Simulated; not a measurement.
# C5H12O: single points with varied inputs

How do the results and run time of C5H12O respond when the settings are drawn wide?

Program: an electronic-structure code, Gaussian basis. Level of theory: the settings change from run to run. These are calculated values, not measurements.

### Step 1. The molecule

The structure was relaxed beforehand with PBE0-D4 in a triple-zeta def2 set.

SMILES `CC(C)CCO`, 18 atoms, charge 0, spin multiplicity 1.

Atoms are counted from 1 here; the program's logs count them from 0.

Bond lengths: C1–C2 1.522 Å, C1–H7 1.093 Å, C1–H8 1.095 Å, C1–H9 1.093 Å, C2–C3 1.522 Å, C2–C4 1.526 Å, C2–H10 1.096 Å, C3–H11 1.092 Å, C3–H12 1.095 Å, C3–H13 1.093 Å, C4–C5 1.517 Å, C4–H14 1.098 Å, C4–H15 1.099 Å, C5–O6 1.414 Å, C5–H16 1.099 Å, C5–H17 1.092 Å, O6–H18 0.961 Å. Angles: C2–C1–H7 111.3°, C2–C1–H8 110.8°, C2–C1–H9 111.5°, H7–C1–H8 107.6°, H7–C1–H9 107.9°, H8–C1–H9 107.6°, C1–C2–C3 110.7°, C1–C2–C4 110.2°, C1–C2–H10 108.3°, C3–C2–C4 112.1°, C3–C2–H10 107.9°, C4–C2–H10 107.5°, C2–C3–H11 112.0°, C2–C3–H12 110.8°, C2–C3–H13 110.8°, H11–C3–H12 108.0°, H11–C3–H13 107.4°, H12–C3–H13 107.6° and more.

### Step 2. revPBE0/STO-3G

Options: D4 dispersion.

Input file in.yaml:

```yaml
crystal:
  periodic: [false, false, false]
  atoms:
    - {symbol: C, position_ang: [0.667414, -0.849806, 1.712522]}
    - {symbol: C, position_ang: [-0.158793, -0.210462, 0.606359]}
    - {symbol: C, position_ang: [-1.164701, -1.203487, 0.042857]}
    - {symbol: C, position_ang: [0.757351, 0.354742, -0.475782]}
    - {symbol: C, position_ang: [0.058596, 1.142771, -1.567521]}
    - {symbol: O, position_ang: [-0.692872, 2.234901, -1.075435]}
    - {symbol: H, position_ang: [0.030518, -1.221953, 2.518990]}
    - {symbol: H, position_ang: [1.243505, -1.697838, 1.327616]}
    - {symbol: H, position_ang: [1.375355, -0.137832, 2.145576]}
    - {symbol: H, position_ang: [-0.718347, 0.628930, 1.035147]}
    - {symbol: H, position_ang: [-1.831565, -0.741288, -0.687507]}
    - {symbol: H, position_ang: [-0.653870, -2.039869, -0.446346]}
    - {symbol: H, position_ang: [-1.788425, -1.617568, 0.838957]}
    - {symbol: H, position_ang: [1.316487, -0.465098, -0.946054]}
    - {symbol: H, position_ang: [1.510704, 1.000243, -0.003857]}
    - {symbol: H, position_ang: [0.798677, 1.480239, -2.306276]}
    - {symbol: H, position_ang: [-0.657118, 0.513332, -2.101029]}
    - {symbol: H, position_ang: [-0.092922, 2.830040, -0.618207]}
basis:
  gaussian: {orbitals: STO-3G}
hamiltonian: {xc: {name: revPBE0}, dispersion: d4}
```

The run is started by

```
$ dft run in.yaml --threads 2 --pin off --events-out ev --progress --plain --max-ram 22528MiB --backend cpu
```

What it wrote:

```text
Functional definition: revPBE0
  name "revPBE0"
  cite "Zhang & Yang, Phys. Rev. Lett. 80, 890 (1998) doi:10.1103/PhysRevLett.80.890"
  cite "Adamo & Barone, J. Chem. Phys. 110, 6158 (1999) doi:10.1063/1.478522"
  cite "Perdew, Burke & Ernzerhof, Phys. Rev. Lett. 77, 3865 (1996) doi:10.1103/PhysRevLett.77.3865"
  parameter a = 0.25
  parameter kappa = 1.245
  parameter beta = 0.06672455060314922
  exchange = (1 - a)*pbe_x(kappa = kappa, mu = beta*pi^2/3) + a*exact_x
  correlation = pbe_c(beta = beta)
604 factors; integrals over basis functions are off by at most 3.7e-5 eV
mean field evaluation 1: about -7332.8165 eV, gradient 1.6e1 eV
mean field evaluation 2: about -7333.0779 eV, gradient 1.4e1 eV
mean field evaluation 4: about -7333.5912 eV, gradient 2.8e-1 eV
mean field evaluation 8: about -7333.5611 eV, gradient 2.0e-3 eV
mean field -7333.56110890 eV, -269.5033998858 hartree, gradient 1.4e-5 eV, S^2 0.000000; 0 other end points of the search recorded, 0 dependent functions left out
reference -7333.56113493 eV, -269.5034008424 hartree; 25, 25 occupied and 17, 17 virtual orbitals, 604 factors
Total energy: -7334.36551380 eV, -269.5329612207 hartree
```

It took 1.5 s on 2 threads of AMD EPYC 7R13, shared host.

### Step 3. wB97X-V/aug-cc-pVTZ

This run has charge +1, multiplicity 2, a point charge of -1.00 e beside it.

Edit in.yaml of step 2 so:

```diff
@@ -22,3 +22,5 @@
 basis:
-  gaussian: {orbitals: STO-3G}
-hamiltonian: {xc: {name: revPBE0}, dispersion: d4}
+  gaussian: {orbitals: aug-cc-pVTZ, point_charges: [{charge: -1.00, position_ang: [5.350, -0.231, 0.213]}]}
+total_charge: 1
+magnetization: {spin_polarized: true, initial_magnetization: 1}
+hamiltonian: {xc: {name: wB97X-V}}
```

The run is started by

```
$ dft run in.yaml --threads 2 --pin off --events-out ev --progress --plain --max-ram 22528MiB --backend cuda --devices 0, --max-vram 18GiB
```

What it wrote, shortened:

```text
Functional definition: wB97X-V
  name "wB97X-V"
  cite "Mardirossian & Head-Gordon, Phys. Chem. Chem. Phys. 16, 9904 (2014) doi:10.1039/C3CP54374A"
  cite "Becke, J. Chem. Phys. 107, 8554 (1997) doi:10.1063/1.475007"
  cite "Vydrov & Van Voorhis, J. Chem. Phys. 133, 244103 (2010) doi:10.1063/1.3521275"
[...]
      + integral(e_c_pw_opposite_spin*poly(b97_u_opposite, cos0, cos1)) + vv10(b, c)
1972 factors; their error is unknown
827 factors; integrals over basis functions are off by at most 1.6e-5 eV
[...]
mean field -7421.16859332 eV, -272.7229155556 hartree, gradient 2.9e-5 eV, S^2 0.755819; 6 other end points of the search recorded, 0 dependent functions left out
reference -7421.16859054 eV, -272.7229154536 hartree; 25, 24 occupied and 527, 528 virtual orbitals, 1972 factors
Total energy: -7421.16859054 eV, -272.7229154536 hartree
```

Run time: 19 s. Hardware: 1 × H100 (card shared with other runs) with 2 threads of AMD EPYC 7R13, shared host; peak host memory 1.5 GiB.

⟨S²⟩ 0.756.

### Step 4. wB97/6-31G*

This run has multiplicity 3, restricted open-shell orbitals, density fitting with cc-pVTZ-jkfit.

Edit in.yaml of step 3 so:

```diff
@@ -22,5 +22,5 @@
 basis:
-  gaussian: {orbitals: aug-cc-pVTZ, point_charges: [{charge: -1.00, position_ang: [5.350, -0.231, 0.213]}]}
-total_charge: 1
-magnetization: {spin_polarized: true, initial_magnetization: 1}
-hamiltonian: {xc: {name: wB97X-V}}
+  gaussian: {orbitals: "6-31G*", fitting: {mean_field: cc-pVTZ-jkfit}}
+magnetization: {spin_polarized: false, initial_magnetization: 2}
+hamiltonian: {xc: {name: wB97}}
+output: {forces: true}
```

The run is started by

```
$ dft run in.yaml --threads 2 --pin off --events-out ev --progress --plain --max-ram 22528MiB --backend cpu
```

What it wrote, shortened:

```text
Functional definition: wB97
  name "wB97"
  cite "Chai & Head-Gordon, J. Chem. Phys. 128, 084106 (2008) doi:10.1063/1.2834918"
  cite "Becke, J. Chem. Phys. 107, 8554 (1997) doi:10.1063/1.475007"
[...]
  # The coefficients of nought are those of the uniform gas.
[...]
      + integral(e_c_pw_opposite_spin*poly(b97_u_opposite, 1, cos1, cos2, cos3, cos4))
834 factors; integrals over basis functions are off by at most 1.1e-1 eV
834 factors; integrals over basis functions are off by at most 4.2e-7 eV
[...]
mean field -7418.49501441 eV, -272.6246633432 hartree, gradient 2.8e-5 eV, S^2 2.000000; 0 other end points of the search recorded, 0 dependent functions left out
[...]
reference -7418.49500862 eV, -272.6246631303 hartree; 26, 24 occupied and 88, 90 virtual orbitals, 834 factors
Total energy: -7418.49500862 eV, -272.6246631303 hartree
[...]
Atom 8 at     1.375355    -0.137832     2.145576 Å, force     0.079587     0.114021     0.058913 eV/Å
Atom 9 at    -0.718347     0.628930     1.035147 Å, force    -0.044529     0.238527     0.091851 eV/Å
Atom 10 at    -1.831565    -0.741288    -0.687507 Å, force    -0.151614     0.091228    -0.138650 eV/Å
Atom 11 at    -0.653870    -2.039869    -0.446346 Å, force     0.074623    -0.116841    -0.075263 eV/Å
Atom 12 at    -1.788425    -1.617568     0.838957 Å, force    -0.098014    -0.054871     0.110888 eV/Å
Atom 13 at     1.316487    -0.465098    -0.946054 Å, force    -0.067824    -0.258416    -0.261513 eV/Å
Atom 14 at     1.510704     1.000243    -0.003857 Å, force    -0.157997     0.111938    -0.070132 eV/Å
Atom 15 at     0.798677     1.480239    -2.306276 Å, force     0.205780     0.793010     0.314502 eV/Å
Atom 16 at    -0.657118     0.513332    -2.101029 Å, force    -0.021152    -0.016776    -0.072263 eV/Å
Atom 17 at    -0.092922     2.830040    -0.618207 Å, force     5.617335     5.834507     4.269796 eV/Å
Dipole moment:     0.036129    -0.610304    -0.249591 e Å
```

It took 15 s on 2 threads of AMD EPYC 7R13, shared host.

Largest force 9.156 eV/Å, dipole 3.17 D.

### Step 5. PBE-QIDH/cc-pVTZ-DK

This run has multiplicity 3, a point charge of -1.00 e beside it.

Edit in.yaml of step 4 so:

```diff
@@ -22,5 +22,5 @@
 basis:
-  gaussian: {orbitals: "6-31G*", fitting: {mean_field: cc-pVTZ-jkfit}}
-magnetization: {spin_polarized: false, initial_magnetization: 2}
-hamiltonian: {xc: {name: wB97}}
+  gaussian: {orbitals: cc-pVTZ-DK, point_charges: [{charge: -1.00, position_ang: [5.145, -0.680, 0.539]}]}
+magnetization: {spin_polarized: true, initial_magnetization: 2}
+hamiltonian: {xc: {name: PBE-QIDH}}
 output: {forces: true}
```

The run is started by

```
$ dft run in.yaml --threads 2 --pin off --events-out ev --progress --plain --max-ram 22528MiB --backend cuda --devices 0, --max-vram 18GiB
```

What it wrote, shortened:

```text
Functional definition: PBE-QIDH
  name "PBE-QIDH"
  cite "Brémond, Sancho-García, Pérez-Jiménez & Adamo, J. Chem. Phys. 141, 031101 (2014) doi:10.1063/1.4890314"
  cite "Perdew, Burke & Ernzerhof, Phys. Rev. Lett. 77, 3865 (1996) doi:10.1103/PhysRevLett.77.3865"
[...]
1963 factors; integrals over basis functions are off by at most 8.4e-4 eV
[...]
mean field -7406.39893473 eV, -272.1801406138 hartree, gradient 9.6e-6 eV, S^2 2.007966; 0 other end points of the search recorded, 0 dependent functions left out
6 core orbitals not correlated: weight in the atoms' cores, before any rotation towards them, 1.000 or more for the frozen orbitals, at most 0.000 for the correlated occupied ones
reference -7406.39894958 eV, -272.1801411596 hartree; 20, 18 occupied and 322, 324 virtual orbitals, 1963 factors
second order -33.30661069 eV of doubles, -0.00000000 eV of singles
[...]
Atom 8 at     1.375355    -0.137832     2.145576 Å, force    -0.102087    -0.184919    -0.169451 eV/Å
Atom 9 at    -0.718347     0.628930     1.035147 Å, force     0.085858    -0.036835    -0.013138 eV/Å
Atom 10 at    -1.831565    -0.741288    -0.687507 Å, force     0.037562    -0.045893     0.066491 eV/Å
Atom 11 at    -0.653870    -2.039869    -0.446346 Å, force    -0.063232     0.153974     0.091537 eV/Å
Atom 12 at    -1.788425    -1.617568     0.838957 Å, force     0.097205     0.075469    -0.113927 eV/Å
Atom 13 at     1.316487    -0.465098    -0.946054 Å, force    -0.211459     0.209678    -0.125340 eV/Å
Atom 14 at     1.510704     1.000243    -0.003857 Å, force    -0.275544    -0.223135    -0.224166 eV/Å
Atom 15 at     0.798677     1.480239    -2.306276 Å, force     0.039330     0.639077     0.551747 eV/Å
Atom 16 at    -0.657118     0.513332    -2.101029 Å, force     0.139375     0.228607     0.118281 eV/Å
Atom 17 at    -0.092922     2.830040    -0.618207 Å, force     3.714224     4.235852     2.856946 eV/Å
Dipole moment:     0.318712    -0.904355    -0.274379 e Å
```

Wall time 19 s (1 × H100 (card shared with other runs) with 2 threads of AMD EPYC 7R13, shared host); peak host memory 2.1 GiB.

Largest force 6.317 eV/Å, dipole 4.79 D, ⟨S²⟩ 2.008.

### Step 6. B97M-V/6-31++G**

Edit in.yaml of step 5 so:

```diff
@@ -22,5 +22,4 @@
 basis:
-  gaussian: {orbitals: cc-pVTZ-DK, point_charges: [{charge: -1.00, position_ang: [5.145, -0.680, 0.539]}]}
-magnetization: {spin_polarized: true, initial_magnetization: 2}
-hamiltonian: {xc: {name: PBE-QIDH}}
+  gaussian: {orbitals: "6-31++G**"}
+hamiltonian: {xc: {name: B97M-V}}
 output: {forces: true}
```

The run is started by

```
$ dft run in.yaml --threads 2 --pin off --events-out ev --progress --plain --max-ram 22528MiB --backend cpu
```

What it wrote, shortened:

```text
Functional definition: B97M-V
  name "B97M-V"
  cite "Mardirossian & Head-Gordon, J. Chem. Phys. 142, 074111 (2015) doi:10.1063/1.4907719"
  cite "Becke, J. Chem. Phys. 107, 8554 (1997) doi:10.1063/1.475007"
  cite "Vydrov & Van Voorhis, J. Chem. Phys. 133, 244103 (2010) doi:10.1063/1.3521275"
  # Of w^i u^j: cxij and so on, Table III.
[...]
  gx(w, u) = cx00 + cx01*u + cx02*u^2 + (cx10 + cx11*u)*w
  gss(w, u) = css00 + css02*u^2 + css10*w + (css32*w^3 + css42*w^4)*u^2
  gos(w, u) = cos00 + cos01*u + cos03*u^3 + cos10*w + cos32*w^3*u^2
[...]
      + integral(e_c_pw_mod_opposite_spin*gos(b97_w_opposite, b97_u_opposite)) + vv10(b, c)
1876 factors; their error is unknown
[...]
mean field -7428.24587090 eV, -272.9830007095 hartree, gradient 7.4e-5 eV, S^2 0.000000; 0 other end points of the search recorded, 0 dependent functions left out
[...]
Atom 8 at     1.375355    -0.137832     2.145576 Å, force    -0.030080    -0.047693    -0.014351 eV/Å
Atom 9 at    -0.718347     0.628930     1.035147 Å, force     0.005611    -0.012022    -0.001245 eV/Å
Atom 10 at    -1.831565    -0.741288    -0.687507 Å, force     0.024879    -0.044807     0.041434 eV/Å
Atom 11 at    -0.653870    -2.039869    -0.446346 Å, force    -0.018253     0.027442     0.014505 eV/Å
Atom 12 at    -1.788425    -1.617568     0.838957 Å, force     0.029586     0.014930    -0.054034 eV/Å
Atom 13 at     1.316487    -0.465098    -0.946054 Å, force    -0.001354     0.008705     0.016208 eV/Å
Atom 14 at     1.510704     1.000243    -0.003857 Å, force    -0.003793    -0.018103    -0.007810 eV/Å
Atom 15 at     0.798677     1.480239    -2.306276 Å, force    -0.039560    -0.017781     0.019919 eV/Å
Atom 16 at    -0.657118     0.513332    -2.101029 Å, force     0.028984     0.076768     0.036990 eV/Å
Atom 17 at    -0.092922     2.830040    -0.618207 Å, force     0.030960     0.007586     0.003975 eV/Å
Dipole moment:     0.311214    -0.030727     0.073890 e Å
```

Wall time 20 s (2 threads of AMD EPYC 7R13, shared host).

Largest force 0.296 eV/Å, dipole 1.54 D.

[end of part 1 of 2]
